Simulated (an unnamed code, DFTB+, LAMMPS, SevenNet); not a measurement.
fcc Rh, cohesive energy

Reference value: 5.78 eV/atom (measured, static lattice: zero-point vibration energy added; as tabulated in Mejia-Rodriguez and Trickey (2018), arXiv:1807.09216).

Problem. What do Lennard-Jones uff-vdw, GFN1-xTB as cut by DFTB+, SevenNet-l3i5, LDA, PBE, PBEsol, RPBE, rVV10, r²SCAN-D4, PBE0, r²SCAN0, r²SCANh give, and how far is each from the reference?

Solution. 
```csv
level (code),value (eV/atom),cell (Å³/atom),error (eV/atom)
Lennard-Jones uff-vdw (LAMMPS),0.02,16.30,-5.76
GFN1-xTB as cut by DFTB+,6.11,14.34,+0.33
SevenNet-l3i5,5.47,14.24,-0.31
LDA (unnamed code),7.60,13.22,+1.82
PBE (unnamed code),5.73,14.04,-0.05
PBEsol (unnamed code),6.68,13.50,+0.90
RPBE (unnamed code),5.00,14.30,-0.78
rVV10 (unnamed code),5.90,14.45,+0.12
r²SCAN-D4 (unnamed code),5.72,13.59,-0.06
PBE0 (unnamed code),4.26,13.51,-1.52
r²SCAN0 (unnamed code),4.01,13.34,-1.77
r²SCANh (unnamed code),4.85,13.55,-0.93
```

Leaving aside Lennard-Jones uff-vdw (doubt noted below), GFN1-xTB as cut by DFTB+ (doubt noted below), SevenNet-l3i5 (doubt noted below), PBE0 (doubt noted below), r²SCAN0 (doubt noted below), r²SCANh (doubt noted below): Once the reference is moved by up to 0.03 eV/atom (a margin picked here for doubts on the reference and the settings) and values within 0.03 eV/atom count as equal, the nearest can be PBE (-0.05 eV/atom), r²SCAN-D4 (-0.06 eV/atom) or rVV10 (+0.12 eV/atom). Farthest off among them: LDA (+1.82 eV/atom). Within 0.5 eV/atom: PBE, rVV10, r²SCAN-D4.

Free atoms are spin-polarised, in the lowest state found; at levels without +SOC their spin–orbit coupling is left out.  Lennard-Jones uff-vdw: this is a force field's van der Waals term alone, without bonds or charges. GFN1-xTB as cut by DFTB+: the free atoms are run in the same model without spin. GFN1-xTB as cut by DFTB+: the method was fitted mainly to molecules. GFN1-xTB as cut by DFTB+: codes differ in how they cut the long-range tail of xTB's charge interaction in a crystal, so the value belongs to this code. SevenNet-l3i5: free atoms can lie outside what these potentials were trained on. PBE0, r²SCAN0, r²SCANh: the free atom's electronic state is in doubt. Each level is taken at its own relaxed cell. Cutoffs and k meshes differ between the levels. The unnamed code's density-functional and Hartree–Fock values are scalar-relativistic unless marked +SOC, with PAW data made under PBE.

Machine-learned potentials (SevenNet-l3i5) are trained on DFT data: a solid inside that data is no test of them.

Differences are worked out from the printed values.

The unnamed code is a quantum-chemistry and plane-wave program.
